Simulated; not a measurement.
Li2Se (anti-fluorite, Fm-3m), PBE in a plane-wave PAW code, all energies at zero smearing, with the estimated change up to a 700 eV cutoff added, with one set of potentials and settings (totals compare only within such a set). Cell of 3 atoms (2 Li, 1 Se): -5882.267 eV.

| element | reference phase | E (eV/atom) |
|---|---|---|
| Li | Fm-3m, 1 atoms in the cell | -204.6902 |
| Se | P3_121, 3 atoms in the cell | -5469.0798 |

Formation energy per atom, worked out: (-5882.267 − 2×(-204.6902) − 1×(-5469.0798))/3 = -1.269 eV/atom (-122 kJ per mol of atoms), at 0 K, without zero-point energy or fitted corrections.

Measured, for comparison: ΔH_f (eV/atom) -1.45 [room temperature; 298 K; as given in Yubo Zhang, Daniil A. Kitchaev, Julia Yang et al., npj Computational Materials (2018), doi:10.1038/s41524-018-0065-z] against -1.27. The calculation is for a static lattice.

Symmetry was held in the PBE relaxation. The references are the lowest solids computed at this level, not always the standard phases.

Potentials: the later of the program's two PAW sets.
